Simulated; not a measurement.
# CHSi (doublet): one geometry, many settings at scale of all distances = 1.130

Aim: run CHSi (doublet) at one geometry under a spread of methods and options, and see what each costs and gives.

Computed with an electronic-structure code, Gaussian basis. Level: the settings change from run to run.

12 further runs of the same task are left out: 2 for a known fault of the program, 9 that didn't finish, 1 set aside as unsound or not needed.

## 1. The system

The geometry derives from a PBE0/def2-TZVP stationary point (not a proven minimum). All distances are scaled together.

3 atoms, charge 0, spin multiplicity 2.

Atoms are counted from 1 here; the program's logs count them from 0.

Bond lengths: Si1–C2 1.901 Å, C2–H3 1.220 Å. Angles: Si1–C2–H3 180.0°.

## 2. MP2 on UHF/def2-mTZVP

File in.yaml:

```yaml
crystal:
  periodic: [false, false, false]
  atoms:
    - {symbol: Si, position_ang: [0.000000, 0.000000, 1.674029]}
    - {symbol: C, position_ang: [0.000000, 0.000000, -0.227141]}
    - {symbol: H, position_ang: [0.000000, 0.000000, -1.446889]}
basis:
  gaussian: {orbitals: def2-mTZVP}
magnetization: {spin_polarized: true, initial_magnetization: 1}
correlation: {method: mp2, electrons: outside_noble_gas}
```

The run is started by

```sh
$ dft run in.yaml --threads 1 --pin off --events-out ev --progress --plain --max-ram 2393MiB
```

Output:

```text
Functional definition: HF
  name "HF"
  cite "Fock, Z. Phys. 61, 126 (1930) doi:10.1007/BF01340294"
  parent pbe
  exchange = exact_x
  correlation = 0
391 factors; integrals over basis functions are off by at most 1.2e-3 eV
mean field evaluation 1: about -8902.4306 eV, gradient 1.4e1 eV
mean field evaluation 2: about -8902.4318 eV, gradient 1.4e1 eV
mean field evaluation 4: about -8903.9586 eV, gradient 2.0e0 eV
mean field evaluation 8: about -8903.9631 eV, gradient 5.4e-1 eV
mean field evaluation 16: about -8904.7552 eV, gradient 2.4e-6 eV
mean field evaluation 32: about -8902.9925 eV, gradient 2.4e0 eV
mean field evaluation 64: about -8904.2351 eV, gradient 1.1e-6 eV
mean field evaluation 96: about -8903.0017 eV, gradient 6.5e-1 eV
mean field evaluation 128: about -8904.0110 eV, gradient 1.4e-4 eV
mean field -8904.75515319 eV, -327.2437160200 hartree, gradient 3.2e-6 eV, S^2 1.467335; 14 other end points of the search recorded, 0 dependent functions left out
6 core orbitals not correlated: weight in the atoms' cores, before any rotation towards them, 1.000 or more for the frozen orbitals, at most 0.000 for the correlated occupied ones
reference -8904.75515319 eV, -327.2437160200 hartree; 5, 4 occupied and 33, 34 virtual orbitals, 391 factors
second order -4.02177654 eV of doubles, -0.00000000 eV of singles
Total energy: -8908.77692974 eV, -327.3915135819 hartree
```

It took 1.1 s on 1 thread of Arm Neoverse V1, shared host.

From the report: ⟨S²⟩ of the determinant 1.467 (pure doublet: 0.75). The determinant is far from a pure spin state, so its energy mixes those of several spin states (harmless only where they are near-degenerate, as at dissociation).

## 3. CCSDT on UHF/6-31G

Changes to in.yaml since step 2:

```diff
@@ -7,4 +7,5 @@
 basis:
-  gaussian: {orbitals: def2-mTZVP}
+  gaussian: {orbitals: 6-31G}
 magnetization: {spin_polarized: true, initial_magnetization: 1}
-correlation: {method: mp2, electrons: outside_noble_gas}
+correlation: {method: ccsdt, electrons: all}
+accuracy: high
```

Launched as before.

Output (excerpt; [...] marks lines left out):

```text
Functional definition: HF
  name "HF"
  cite "Fock, Z. Phys. 61, 126 (1930) doi:10.1007/BF01340294"
  parent pbe
[...]
517 factors; integrals over basis functions are off by at most 2.8e-9 eV
[...]
mean field -8903.31804061 eV, -327.1909031068 hartree, gradient 2.3e-8 eV, S^2 1.472645; 13 other end points of the search recorded, 0 dependent functions left out
determinant -8903.31804061 eV, -327.1909031068 hartree, with singles and doubles -8906.95923506 eV, -327.3247145345 hartree
determinant -8902.68609487 eV, -327.1676795292 hartree, with singles and doubles -8906.90214862 eV, -327.3226166467 hartree
determinant -8901.88777956 eV, -327.1383419827 hartree, with singles and doubles -8905.11421365 eV, -327.2569112485 hartree
determinant -8901.34417060 eV, -327.1183647217 hartree, with singles and doubles -8904.51053733 eV, -327.2347265529 hartree
determinant -8900.82513370 eV, -327.0992904677 hartree, with singles and doubles -8904.80756802 eV, -327.2456422294 hartree
determinant -8903.31804061 eV, -327.1909031068 hartree, with singles and doubles -8906.99691969 eV, -327.3260994193 hartree
determinant -8902.68609487 eV, -327.1676795292 hartree, with singles and doubles -8906.95469220 eV, -327.3245475875 hartree
determinant -8902.46638407 eV, -327.1596053062 hartree, with singles and doubles -8906.96610883 eV, -327.3249671409 hartree
determinant -8902.46638407 eV, -327.1596053062 hartree, with singles and doubles -8906.96741656 eV, -327.3250151991 hartree
reference -8903.31804061 eV, -327.1909031068 hartree; 11, 10 occupied and 13, 14 virtual orbitals, 517 factors
second order -2.50917669 eV of doubles, -0.00000000 eV of singles
cycle   1  -2.91257603 eV  change   -4.0e-1 eV  update   9.7e-2
[...]
cycle  36  -3.88055678 eV  change   -1.6e-9 eV  update  7.9e-10
Total energy: -8907.19859739 eV, -327.3335109381 hartree
```

Wall time 16 s (1 thread of Arm Neoverse V1, shared host).

From the report: ⟨S²⟩ of the determinant 1.473 (pure doublet: 0.75); correlation -3.8806 eV; T1 0.073; largest double amplitude 0.28. The determinant is far from a pure spin state, so its energy mixes those of several spin states (harmless only where they are near-degenerate, as at dissociation).

## 4. CCSDT(Q)/B on ROHF/6-31G

File in.yaml:

```yaml
crystal:
  periodic: [false, false, false]
  atoms:
    - {symbol: Si, position_ang: [0.000000, 0.000000, 1.674029]}
    - {symbol: C, position_ang: [0.000000, 0.000000, -0.227141]}
    - {symbol: H, position_ang: [0.000000, 0.000000, -1.446889]}
basis:
  gaussian: {orbitals: 6-31G, fitting: {mean_field: def2-universal-jkfit}}
magnetization: {spin_polarized: false, initial_magnetization: 1}
correlation: {method: ccsdt_q_b, electrons: all}
scf: {omitted_lower_state_checks: [cluster_reference]}
```

Launched as before.

Output (excerpt; [...] marks lines left out):

```text
Functional definition: HF
  name "HF"
  cite "Fock, Z. Phys. 61, 126 (1930) doi:10.1007/BF01340294"
  parent pbe
[...]
221 factors; integrals over basis functions are off by at most 6.1e-2 eV
[...]
mean field -8902.45313797 eV, -327.1591185209 hartree, gradient 1.0e-6 eV, S^2 0.750000; 7 other end points of the search recorded, 0 dependent functions left out
reference -8902.45313797 eV, -327.1591185209 hartree; 11, 10 occupied and 13, 14 virtual orbitals, 221 factors
second order -3.83804054 eV of doubles, -0.02380343 eV of singles
cycle   1  -4.07833887 eV  change   -2.1e-1 eV  update   1.2e-1
[...]
cycle  19  -4.73793462 eV  change   -1.6e-6 eV  update   9.7e-7
perturbative correction -0.02925574 eV, -0.0010751286 hartree
Total energy: -8907.22032833 eV, -327.3343095354 hartree
Checks for a lower state left out: cluster_reference
```

Run time: 18 s. Hardware: 1 thread of Arm Neoverse V1, shared host; peak memory 0.51 GiB.

From the report: correlation -4.7672 eV; T1 0.026; largest double amplitude 0.23.

## 5. CCSDT(Q) on ROHF/6-31G*

File in.yaml:

```yaml
crystal:
  periodic: [false, false, false]
  atoms:
    - {symbol: Si, position_ang: [0.000000, 0.000000, 1.674029]}
    - {symbol: C, position_ang: [0.000000, 0.000000, -0.227141]}
    - {symbol: H, position_ang: [0.000000, 0.000000, -1.446889]}
basis:
  gaussian: {orbitals: "6-31G*", fitting: {mean_field: def2-universal-jkfit}}
magnetization: {spin_polarized: false, initial_magnetization: 1}
correlation: {method: ccsdt_q, electrons: outside_noble_gas}
output: {forces: true}
```

Same command.

Output (excerpt; [...] marks lines left out):

```text
Functional definition: HF
  name "HF"
  cite "Fock, Z. Phys. 61, 126 (1930) doi:10.1007/BF01340294"
  parent pbe
[...]
221 factors; integrals over basis functions are off by at most 1.1e-1 eV
[...]
mean field -8903.14452614 eV, -327.1845265677 hartree, gradient 1.6e-6 eV, S^2 0.750000; 10 other end points of the search recorded, 0 dependent functions left out
[...]
determinant -8903.14452614 eV, -327.1845265677 hartree, with singles and doubles -8909.20486716 eV, -327.4072399920 hartree
determinant -8900.34940933 eV, -327.0818079192 hartree, with singles and doubles -8905.49709969 eV, -327.2709820508 hartree
determinant -8899.68790980 eV, -327.0574982600 hartree, with singles and doubles -8906.92934708 eV, -327.3236161718 hartree
determinant -8893.34472728 eV, -326.8243906021 hartree, with singles and doubles -8900.10421097 eV, -327.0727970459 hartree
[...]
unrestricted determinant -8904.00000108 eV, -327.2159646918 hartree, S^2 1.4742
6 core orbitals not correlated: weight in the atoms' cores, before any rotation towards them, 1.000 or more for the frozen orbitals, at most 0.000 for the correlated occupied ones
reference -8903.14452614 eV, -327.1845265677 hartree; 5, 4 occupied and 25, 26 virtual orbitals, 221 factors
second order -5.23002541 eV of doubles, -0.04869830 eV of singles
cycle   1  -5.60675604 eV  change   -3.3e-1 eV  update   1.2e-1
[...]
cycle  25  -6.43152199 eV  change   -3.3e-7 eV  update   5.3e-7
perturbative correction -0.03501531 eV, -0.0012867889 hartree
[...]
Total energy: -8909.61106344 eV, -327.4221674301 hartree
Atom 0 at     0.000000     0.000000     1.674029 Å, force     0.000000    -0.000000    -3.882900 eV/Å
Atom 1 at     0.000000     0.000000    -0.227141 Å, force    -0.000000     0.000000     0.706304 eV/Å
Atom 2 at     0.000000     0.000000    -1.446889 Å, force    -0.000000     0.000000     3.176596 eV/Å
Dipole moment:    -0.000000    -0.000000    -0.062698 e Å
```

Run time: 71 s. Hardware: 1 thread of Arm Neoverse V1, shared host; peak memory 0.71 GiB.

From the report: correlation -6.4665 eV; T1 0.038; largest double amplitude 0.22.

## 6. All runs side by side

```
                   level         correlated  functions  energy (eV)   time
   MP2 on UHF/def2-mTZVP  outside noble gas         44   -8908.7769  1.1 s
      CCSDT on UHF/6-31G                all         24   -8907.1986   16 s
CCSDT(Q)/B on ROHF/6-31G                all         24   -8907.2203   18 s
 CCSDT(Q) on ROHF/6-31G*  outside noble gas         36   -8909.6111   71 s
```

## 7. What came out

```
quantity                          value
    runs                              4
quickest   MP2 on UHF/def2-mTZVP, 1.1 s
 slowest  CCSDT(Q) on ROHF/6-31G*, 71 s
```

**Reading.** Total energies in different bases, with other cores or another treatment of relativity can't be set against each other. CCSDT(Q) on ROHF/6-31G* took 64 times as long as MP2 on UHF/def2-mTZVP; the jobs differ in more than the method.
